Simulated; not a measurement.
# AlBH2 (singlet): correlated methods under varied settings at a displaced geometry (v1)

Aim: run AlBH2 (singlet) at one geometry under a spread of methods and options, and see what each costs and gives.

Program: an electronic-structure code, Gaussian basis. Level of theory: the settings change from run to run. These are calculated values, not measurements.

13 further runs of the same task are left out: 6 that didn't finish, 7 set aside as unsound or not needed. Runs told in other sessions of the task aren't counted.

## Step 1: The system

The geometry is a PBE0/def2-TZVP stationary point (not a proven minimum) with its atoms shifted at random (size 0.040 Å).

4 atoms, charge 0, spin multiplicity 1.

Atoms are counted from 1 here; the program's logs count them from 0.

Bond lengths: B1–Al2 2.252 Å, B1–H3 1.215 Å, B1–H4 1.211 Å. Angles: Al2–B1–H3 120.7°, Al2–B1–H4 121.6°, H3–B1–H4 117.6°.

## Step 2: MP2 on RHF/6-31G*

Input file in.yaml:

```yaml
crystal:
  periodic: [false, false, false]
  atoms:
    - {symbol: B, position_ang: [0.000780, 0.010346, 1.494313]}
    - {symbol: Al, position_ang: [-0.000053, -0.005797, -0.757291]}
    - {symbol: H, position_ang: [0.047911, 1.058493, 2.107183]}
    - {symbol: H, position_ang: [-0.054866, -1.014281, 2.136985]}
basis:
  gaussian: {orbitals: "6-31G*"}
magnetization: {spin_polarized: false}
correlation: {method: mp2, electrons: outside_noble_gas}
accuracy: high
```

On the command line:

```bash
> dft run in.yaml --threads 1 --pin off --events-out ev --progress --plain --max-ram 2393MiB
```

Output:

```text
Functional definition: HF
  name "HF"
  cite "Fock, Z. Phys. 61, 126 (1930) doi:10.1007/BF01340294"
  parent pbe
  exchange = exact_x
  correlation = 0
738 factors; integrals over basis functions are off by at most 3.7e-9 eV
mean field evaluation 1: about -7282.8972 eV, gradient 1.0e1 eV
mean field evaluation 2: about -7282.8986 eV, gradient 1.0e1 eV
mean field evaluation 4: about -7283.5175 eV, gradient 6.3e-1 eV
mean field evaluation 8: about -7283.5202 eV, gradient 4.5e-4 eV
mean field -7283.52021260 eV, -267.6644308659 hartree, gradient 2.6e-8 eV, S^2 0.000000; 0 other end points of the search recorded, 0 dependent functions left out; unrestricted orbitals would lower it
mean field evaluation 16: about -7283.6101 eV, gradient 4.7e-1 eV
6 core orbitals not correlated: weight in the atoms' cores, before any rotation towards them, 1.000 or more for the frozen orbitals, at most 0.000 for the correlated occupied ones
reference -7283.52021260 eV, -267.6644308659 hartree; 4, 4 occupied and 28, 28 virtual orbitals, 738 factors
second order -3.00114134 eV of doubles, -0.00000000 eV of singles
Total energy: -7286.52135395 eV, -267.7747207760 hartree
```

Run time: 0.36 s. Hardware: 1 thread of Arm Neoverse V1, shared host.

## Step 3: BCCD on RHF/6-31G*

in.yaml: that of step 2 with these lines changed.

```diff
@@ -10,3 +10,4 @@
 magnetization: {spin_polarized: false}
-correlation: {method: mp2, electrons: outside_noble_gas}
+correlation: {method: bccd, electrons: outside_noble_gas}
 accuracy: high
+scf: {omitted_lower_state_checks: [cluster_reference]}
```

Same command.

Output (excerpt; [...] marks lines left out):

```text
Functional definition: HF
  name "HF"
  cite "Fock, Z. Phys. 61, 126 (1930) doi:10.1007/BF01340294"
  parent pbe
[...]
738 factors; integrals over basis functions are off by at most 3.7e-9 eV
[...]
mean field -7283.52021260 eV, -267.6644308659 hartree, gradient 2.6e-8 eV, S^2 0.000000; 0 other end points of the search recorded, 0 dependent functions left out; unrestricted orbitals would lower it
6 core orbitals not correlated: weight in the atoms' cores, before any rotation towards them, 1.000 or more for the frozen orbitals, at most 0.000 for the correlated occupied ones
reference -7283.52021260 eV, -267.6644308659 hartree; 4, 4 occupied and 28, 28 virtual orbitals, 738 factors
second order -3.00114134 eV of doubles, -0.00000000 eV of singles
cycle   1  -3.60651865 eV  change   -6.1e-1 eV  update   7.7e-2
[...]
cycle  28  -3.90096674 eV  change   4.7e-11 eV  update  4.7e-10
Total energy: -7287.42117934 eV, -267.8077887494 hartree
Checks for a lower state left out: cluster_reference
```

Run time: 0.75 s. Hardware: 1 thread of Arm Neoverse V1, shared host.

From the report: correlation -3.9010 eV; largest double amplitude 0.09.

## Step 4: MP2 on UHF/6-31++G**

Input file in.yaml:

```yaml
crystal:
  periodic: [false, false, false]
  atoms:
    - {symbol: B, position_ang: [0.000780, 0.010346, 1.494313]}
    - {symbol: Al, position_ang: [-0.000053, -0.005797, -0.757291]}
    - {symbol: H, position_ang: [0.047911, 1.058493, 2.107183]}
    - {symbol: H, position_ang: [-0.054866, -1.014281, 2.136985]}
basis:
  gaussian: {orbitals: "6-31++G**"}
magnetization: {spin_polarized: true, initial_magnetization: 0}
correlation: {method: mp2, electrons: outside_noble_gas}
output: {forces: true}
```

The command is unchanged.

Output (excerpt; [...] marks lines left out):

```text
Functional definition: HF
  name "HF"
  cite "Fock, Z. Phys. 61, 126 (1930) doi:10.1007/BF01340294"
  parent pbe
[...]
462 factors; integrals over basis functions are off by at most 1.1e-3 eV
[...]
mean field -7283.77243410 eV, -267.6736998351 hartree, gradient 2.3e-6 eV, S^2 0.623087; 11 other end points of the search recorded, 0 dependent functions left out
6 core orbitals not correlated: weight in the atoms' cores, before any rotation towards them, 1.000 or more for the frozen orbitals, at most 0.000 for the correlated occupied ones
reference -7283.77243410 eV, -267.6736998351 hartree; 4, 4 occupied and 44, 44 virtual orbitals, 462 factors
second order -3.10851057 eV of doubles, -0.00000000 eV of singles
[...]
Total energy: -7286.88094468 eV, -267.7879354915 hartree
Atom 0 at     0.000780     0.010346     1.494313 Å, force    -0.013050     0.083387    -0.087235 eV/Å
Atom 1 at    -0.000053    -0.005797    -0.757291 Å, force     0.003271    -0.002349     0.301891 eV/Å
Atom 2 at     0.047911     1.058493     2.107183 Å, force    -0.015557    -0.455636    -0.119782 eV/Å
Atom 3 at    -0.054866    -1.014281     2.136985 Å, force     0.025336     0.374599    -0.094875 eV/Å
Dipole moment:     0.001892    -0.002474     0.030178 e Å
```

It took 1.3 s on 1 thread of Arm Neoverse V1, shared host.

From the report: ⟨S²⟩ of the determinant 0.623 (pure singlet: 0.00). The determinant of MP2 (⟨S²⟩ 0.62) is far from a pure spin state, so its energy mixes those of several spin states; that is harmless only where they are near-degenerate.

## Step 5: CCSD(T) on UHF/STO-3G

in.yaml: that of step 4 with these lines changed.

```diff
@@ -8,5 +8,5 @@
 basis:
-  gaussian: {orbitals: "6-31++G**"}
+  gaussian: {orbitals: STO-3G, point_charges: [{charge: -0.50, position_ang: [4.042, -0.141, -0.134]}]}
 magnetization: {spin_polarized: true, initial_magnetization: 0}
-correlation: {method: mp2, electrons: outside_noble_gas}
-output: {forces: true}
+correlation: {method: ccsd_t, electrons: valence, diis_vectors: 4}
+scf: {lower_state_search: full}
```

Launched as before.

Output (excerpt; [...] marks lines left out):

```text
Functional definition: HF
  name "HF"
  cite "Fock, Z. Phys. 61, 126 (1930) doi:10.1007/BF01340294"
  parent pbe
[...]
181 factors; integrals over basis functions are off by at most 9.1e-5 eV
[...]
mean field -7195.30986397 eV, -264.4227603447 hartree, gradient 2.3e-6 eV, S^2 0.000000; 8 other end points of the search recorded, 0 dependent functions left out
determinant -7195.30986397 eV, -264.4227603447 hartree, with singles and doubles -7197.61313014 eV, -264.5074038151 hartree
determinant -7193.65798916 eV, -264.3620550651 hartree, with singles and doubles -7196.07827923 eV, -264.4509990846 hartree
6 core orbitals not correlated: weight in the atoms' cores, before any rotation towards them, 1.000 or more for the frozen orbitals, at most 0.000 for the correlated occupied ones
reference -7195.30986397 eV, -264.4227603447 hartree; 4, 4 occupied and 6, 6 virtual orbitals, 181 factors
second order -1.51321285 eV of doubles, -0.00000000 eV of singles
cycle   1  -2.30328757 eV  change   -2.1e-5 eV  update   7.3e-4
[...]
cycle   7  -2.30355243 eV  change   -1.1e-6 eV  update   3.0e-6
perturbative correction -0.01319853 eV, -0.0004850370 hartree
Total energy: -7197.62661493 eV, -264.5078993722 hartree
```

It took 0.24 s on 1 thread of Arm Neoverse V1, shared host.

From the report: ⟨S²⟩ of the determinant 0.000 (pure singlet: 0.00); correlation -2.3168 eV; T1 0.008; largest double amplitude 0.09.

## Step 6: NEVPT2(4,4)/6-31G

Input file in.yaml:

```yaml
crystal:
  periodic: [false, false, false]
  atoms:
    - {symbol: B, position_ang: [0.000780, 0.010346, 1.494313]}
    - {symbol: Al, position_ang: [-0.000053, -0.005797, -0.757291]}
    - {symbol: H, position_ang: [0.047911, 1.058493, 2.107183]}
    - {symbol: H, position_ang: [-0.054866, -1.014281, 2.136985]}
basis:
  gaussian: {orbitals: 6-31G}
correlation: {method: sc_nevpt2, electrons: valence, active_space: {window: {electrons: 4, orbitals: 4}, states: [{multiplicity: 1, weights: [0.5, 1, 0.5]}]}}
```

Launched as before.

Output (excerpt; [...] marks lines left out):

```text
Functional definition: HF
  name "HF"
  cite "Fock, Z. Phys. 61, 126 (1930) doi:10.1007/BF01340294"
  parent pbe
[...]
560 factors; integrals over basis functions are off by at most 1.9e-7 eV
[...]
mean field -7283.05185564 eV, -267.6472190648 hartree, gradient 3.1e-6 eV, S^2 0.000000; 0 other end points of the search recorded, 0 dependent functions left out; unrestricted orbitals would lower it
reference -7283.05185564 eV, -267.6472190648 hartree; 10, 10 occupied and 16, 16 virtual orbitals, 560 factors
state -7283.35736922 eV, -267.6584464821 hartree
state -7281.84081452 eV, -267.6027141245 hartree
state -7280.65597788 eV, -267.5591721812 hartree
state -7283.35736922 eV, -267.6584464821 hartree; corrected -7285.27591571 eV, -267.7289517651 hartree
state -7281.84081452 eV, -267.6027141245 hartree; corrected -7284.02537895 eV, -267.6829953869 hartree
state -7280.65597788 eV, -267.5591721812 hartree; corrected -7282.73806028 eV, -267.6356872982 hartree
Total energy: -7284.01618348 eV, -267.6826574592 hartree
```

Wall time 0.36 s (1 thread of Arm Neoverse V1, shared host).

From the report: 36 determinants; active occupations (of the averaged states) 1.97, 1.24, 0.51, 0.28.

## Step 7: MP2 on UHF/def2-SVP

in.yaml: that of step 6 with these lines changed.

```diff
@@ -8,3 +8,4 @@
 basis:
-  gaussian: {orbitals: 6-31G}
-correlation: {method: sc_nevpt2, electrons: valence, active_space: {window: {electrons: 4, orbitals: 4}, states: [{multiplicity: 1, weights: [0.5, 1, 0.5]}]}}
+  gaussian: {orbitals: def2-SVP}
+magnetization: {spin_polarized: true, initial_magnetization: 0}
+correlation: {method: mp2, electrons: outside_noble_gas}
```

The command is unchanged.

Output (excerpt; [...] marks lines left out):

```text
Functional definition: HF
  name "HF"
  cite "Fock, Z. Phys. 61, 126 (1930) doi:10.1007/BF01340294"
  parent pbe
[...]
408 factors; integrals over basis functions are off by at most 1.1e-3 eV
[...]
mean field -7281.36644474 eV, -267.5852813569 hartree, gradient 3.1e-6 eV, S^2 0.635494; 12 other end points of the search recorded, 0 dependent functions left out
6 core orbitals not correlated: weight in the atoms' cores, before any rotation towards them, 1.000 or more for the frozen orbitals, at most 0.000 for the correlated occupied ones
reference -7281.36644474 eV, -267.5852813569 hartree; 4, 4 occupied and 32, 32 virtual orbitals, 408 factors
second order -3.08317735 eV of doubles, -0.00000000 eV of singles
Total energy: -7284.44962209 eV, -267.6985860345 hartree
```

Wall time 0.72 s (1 thread of Arm Neoverse V1, shared host).

From the report: ⟨S²⟩ of the determinant 0.635 (pure singlet: 0.00). The determinant of MP2 (⟨S²⟩ 0.64) is far from a pure spin state, so its energy mixes those of several spin states; that is harmless only where they are near-degenerate.

## Step 8: CCSDT on UHF/6-31G

in.yaml: that of step 7 with these lines changed.

```diff
@@ -8,4 +8,5 @@
 basis:
-  gaussian: {orbitals: def2-SVP}
+  gaussian: {orbitals: 6-31G, point_charges: [{charge: -1.00, position_ang: [3.064, 0.239, -0.990]}]}
 magnetization: {spin_polarized: true, initial_magnetization: 0}
-correlation: {method: mp2, electrons: outside_noble_gas}
+correlation: {method: ccsdt, electrons: valence}
+scf: {lower_state_search: full}
```

The command is unchanged.

Output (excerpt; [...] marks lines left out):

```text
Functional definition: HF
  name "HF"
  cite "Fock, Z. Phys. 61, 126 (1930) doi:10.1007/BF01340294"
  parent pbe
[...]
560 factors; integrals over basis functions are off by at most 1.9e-7 eV
[...]
mean field -7283.98489758 eV, -267.6815077239 hartree, gradient 2.7e-6 eV, S^2 0.241693; 12 other end points of the search recorded, 0 dependent functions left out
determinant -7283.98489758 eV, -267.6815077239 hartree, with singles and doubles -7286.72667552 eV, -267.7822662046 hartree
determinant -7282.94897764 eV, -267.6434383682 hartree, with singles and doubles -7285.82123986 eV, -267.7489920580 hartree
determinant -7282.35202614 eV, -267.6215008050 hartree, with singles and doubles -7284.85590977 eV, -267.7135168313 hartree
determinant -7283.96691893 eV, -267.6808470205 hartree, with singles and doubles -7286.75203545 eV, -267.7831981649 hartree
determinant -7283.98489758 eV, -267.6815077239 hartree, with singles and doubles -7286.74948083 eV, -267.7831042843 hartree
determinant -7283.96691893 eV, -267.6808470205 hartree, with singles and doubles -7286.75207906 eV, -267.7831997677 hartree
6 core orbitals not correlated: weight in the atoms' cores, before any rotation towards them, 1.000 or more for the frozen orbitals, at most 0.000 for the correlated occupied ones
reference -7283.96691893 eV, -267.6808470205 hartree; 4, 4 occupied and 16, 16 virtual orbitals, 560 factors
second order -2.03627879 eV of doubles, -0.00000000 eV of singles
cycle   1  -2.52545887 eV  change   -4.9e-1 eV  update   7.3e-2
[...]
cycle  19  -2.84639273 eV  change   -3.4e-7 eV  update   7.1e-7
Total energy: -7286.81331166 eV, -267.7854500241 hartree
```

Wall time 2.6 s (1 thread of Arm Neoverse V1, shared host).

From the report: ⟨S²⟩ of the determinant 0.000 (pure singlet: 0.00); correlation -2.8464 eV; T1 0.012; largest double amplitude 0.09.

## Step 9: CCSD on UHF/6-31++G**

in.yaml: that of step 8 with these lines changed.

```diff
@@ -8,5 +8,4 @@
 basis:
-  gaussian: {orbitals: 6-31G, point_charges: [{charge: -1.00, position_ang: [3.064, 0.239, -0.990]}]}
+  gaussian: {orbitals: "6-31++G**"}
 magnetization: {spin_polarized: true, initial_magnetization: 0}
-correlation: {method: ccsdt, electrons: valence}
-scf: {lower_state_search: full}
+correlation: {method: ccsd, electrons: all, diis_vectors: 4}
```

Same command.

Output (excerpt; [...] marks lines left out):

```text
Functional definition: HF
  name "HF"
  cite "Fock, Z. Phys. 61, 126 (1930) doi:10.1007/BF01340294"
  parent pbe
[...]
462 factors; integrals over basis functions are off by at most 1.1e-3 eV
[...]
mean field -7283.77243410 eV, -267.6736998351 hartree, gradient 2.3e-6 eV, S^2 0.623087; 16 other end points of the search recorded, 0 dependent functions left out
determinant -7283.77243410 eV, -267.6736998351 hartree, with singles and doubles -7288.26941550 eV, -267.8389608533 hartree
determinant -7283.04761056 eV, -267.6470630611 hartree, with singles and doubles -7287.51466325 eV, -267.8112242196 hartree
determinant -7282.12747756 eV, -267.6132487972 hartree, with singles and doubles -7286.42314643 eV, -267.7711117163 hartree
determinant -7281.00515776 eV, -267.5720043051 hartree, with singles and doubles -7285.17930730 eV, -267.7254014714 hartree
determinant -7280.98536386 eV, -267.5712768928 hartree, with singles and doubles -7285.27332099 eV, -267.7288564109 hartree
determinant -7283.61199663 eV, -267.6678038666 hartree, with singles and doubles -7288.34869580 eV, -267.8418743506 hartree
reference -7283.77243410 eV, -267.6736998351 hartree; 10, 10 occupied and 44, 44 virtual orbitals, 462 factors
second order -3.51819037 eV of doubles, -0.00000000 eV of singles
cycle   1  -4.48201121 eV  change   -2.3e-1 eV  update   2.1e-2
[...]
cycle  15  -4.54371712 eV  change    6.9e-7 eV  update   1.1e-5
Total energy: -7288.31615122 eV, -267.8406783593 hartree
```

Wall time 9.5 s (1 thread of Arm Neoverse V1, shared host).

From the report: ⟨S²⟩ of the determinant 0.623 (pure singlet: 0.00); correlation -4.5437 eV; T1 0.073; largest double amplitude 0.07. The determinant of CCSD (⟨S²⟩ 0.62) is far from a pure spin state, so its energy mixes those of several spin states; that is harmless only where they are near-degenerate.

## Step 10: NEVPT4(SD)(4,3)/6-31G*

in.yaml: that of step 9 with these lines changed.

```diff
@@ -8,4 +8,3 @@
 basis:
-  gaussian: {orbitals: "6-31++G**"}
-magnetization: {spin_polarized: true, initial_magnetization: 0}
-correlation: {method: ccsd, electrons: all, diis_vectors: 4}
+  gaussian: {orbitals: "6-31G*"}
+correlation: {method: fic_nevpt4_sd, electrons: valence, active_space: {window: {electrons: 4, orbitals: 3}}}
```

Launched as before.

Output:

```text
Functional definition: HF
  name "HF"
  cite "Fock, Z. Phys. 61, 126 (1930) doi:10.1007/BF01340294"
  parent pbe
  exchange = exact_x
  correlation = 0
368 factors; integrals over basis functions are off by at most 1.1e-3 eV
mean field evaluation 1: about -7282.8975 eV, gradient 1.0e1 eV
mean field evaluation 2: about -7282.8987 eV, gradient 1.0e1 eV
mean field evaluation 4: about -7283.5175 eV, gradient 6.3e-1 eV
mean field evaluation 8: about -7283.5202 eV, gradient 3.7e-4 eV
mean field -7283.52021406 eV, -267.6644309195 hartree, gradient 2.7e-6 eV, S^2 0.000000; 0 other end points of the search recorded, 0 dependent functions left out; unrestricted orbitals would lower it
reference -7283.52021406 eV, -267.6644309195 hartree; 10, 10 occupied and 28, 28 virtual orbitals, 368 factors
state -7283.96556305 eV, -267.6807971930 hartree
state -7283.96556305 eV, -267.6807971930 hartree; corrected -7287.31108349 eV, -267.8037428013 hartree
Total energy: -7287.31108349 eV, -267.8037428013 hartree
```

Run time: 0.69 s. Hardware: 1 thread of Arm Neoverse V1, shared host.

From the report: 9 determinants; active occupations 2.00, 1.92, 0.08.

## Step 11: The runs in one table

```tsv
level	correlated	functions	energy (eV)	time
MP2 on RHF/6-31G*	outside noble gas	38	-7286.5214	0.36 s
BCCD on RHF/6-31G*	outside noble gas	38	-7287.4212	0.75 s
MP2 on UHF/6-31++G**	outside noble gas	54	-7286.8809	1.3 s
CCSD(T) on UHF/STO-3G (beside a point charge)	valence	16	-7197.6266	0.24 s
NEVPT2(4,4)/6-31G (mean of several states)	valence	26	-7284.0162	0.36 s
MP2 on UHF/def2-SVP	outside noble gas	42	-7284.4496	0.72 s
CCSDT on UHF/6-31G (beside a point charge)	valence	26	-7286.8133	2.6 s
CCSD on UHF/6-31++G**	all	54	-7288.3162	9.5 s
NEVPT4(SD)(4,3)/6-31G*	valence	38	-7287.3111	0.69 s
```

## Step 12: Results

| quantity | value |
| --- | --- |
| runs | 9 |
| quickest | CCSD(T) on UHF/STO-3G (beside a point charge), 0.24 s |
| slowest | CCSD on UHF/6-31++G**, 9.5 s |

In words: Total energies in different bases, with other cores or another treatment of relativity can't be set against each other. CCSD on UHF/6-31++G** took 40 times as long as CCSD(T) on UHF/STO-3G (beside a point charge); the jobs differ in more than the method.
